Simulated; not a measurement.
With the unnamed program at the r²SCAN+D4 level (PAW), WSe2 in the hexagonal phase (P6_3/mmc; W on 2d, Se on 4f) relaxes to a = 3.303 Å, c = 13.227 Å. W has 6 nearest neighbours from 2.53 Å (trigonal prismatic); Se has 3 nearest neighbours from 2.53 Å (trigonal pyramidal). Against the elements it lies at -0.62 eV/atom, with no fitted shifts.

It is gapped at this level: 1.17 eV (indirect). The valence maximum lies at Γ and the conduction minimum on the K–Γ line, 46 % of the way from K (6 equivalent valleys). HSE06 on the same cell gives 1.53 eV. Gap from r²SCAN+D4 with spin–orbit coupling: 1.09 eV. The electron mass is 0.47, 0.47, 0.58 mₑ (principal values). The hole mass is 0.80, 0.80, 0.95 mₑ (principal values).

The bulk modulus is 34.7 GPa. The relaxed-ion elastic constants in GPa are C11 = 200, C12 = 41.6, C13 = 9.3, C33 = 43.1, C44 = 14.3. The elastic constants imply a Debye temperature near 238 K. Perturbation theory gives ε∞ = 14.4 (xx = yy), 6.13 (zz). Letting the ions move raises it to ε0 = 14.5 (xx = yy), 6.16 (zz). Born charges are W -0.91, Se +0.46 e. Without the LO–TO term the highest mode at Γ lies at 310 cm^-1. Bader charges are W +1.18, Se -0.59 e.

Measured, for comparison: gap (eV) 1.20 [bulk 2H; room temperature; as given in Carlos M. O. Bastos, Rafael Besse, Juarez L. F. Da Silva et al., Physical Review Materials (2019), arXiv:1903.08112] against 1.17 (1.09 with spin–orbit coupling); HSE06 1.53; a (Å) 3.282 [room temperature; 300 K; as given in arXiv:1605.07067] against 3.303; c (Å) 12.960 [room temperature; 300 K; as given in arXiv:1605.07067] against 13.227. The calculation is for a static lattice.

The cell was relaxed with r²SCAN+D4 under the symmetry of its start. No spin polarisation was allowed. The references are the lowest solids computed at this level, not always the standard phases. Scalar-relativistic: spin–orbit coupling is off unless named, which matters more the heavier the elements.

Potentials: the later of the program's two PAW sets.
